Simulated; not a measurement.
ZrSe$_{2}$ (CdI2 type): measured values beside static-lattice DFT from the program (plane waves, PAW), each functional on its own relaxed cell.

Basis and source of the measured values:
- a, c: temperature not stated; as given in Torbjörn Björkman, The Journal of Chemical Physics (2014), arXiv:1406.2436
- gap: fundamental, indirect; temperature not stated; sources disagree; as given in Miłosz Rybak, Tomasz Woźniak, Magdalena Birowska et al., Nanomaterials (2022), arXiv:2210.12074

| quantity | measured | r²SCAN |
|---|---|---|
| a (Å) | 3.770 | 3.810 |
| c (Å) | 6.122 | 6.414 |
| gap (eV) | 1.18 | 0.76 |

Where the basis is not the static lattice, differences also hold thermal and zero-point effects, which the calculations leave out.

Weakly bound layers, chains or molecules computed without a dispersion correction, so cells and soft constants are ill determined: ZrSe2, CdI2 type. The cell was relaxed under the symmetry of its start. Rows with no word on spin ran without spin polarisation. Scalar-relativistic: spin–orbit coupling is off unless named, which matters more the heavier the elements.

Potentials: the earlier of the program's two PAW sets. The files were generated under PBE; for other functionals the program regenerates the frozen cores, and for LDA and PBEsol the local potential too.

The program is a plane-wave DFT code.
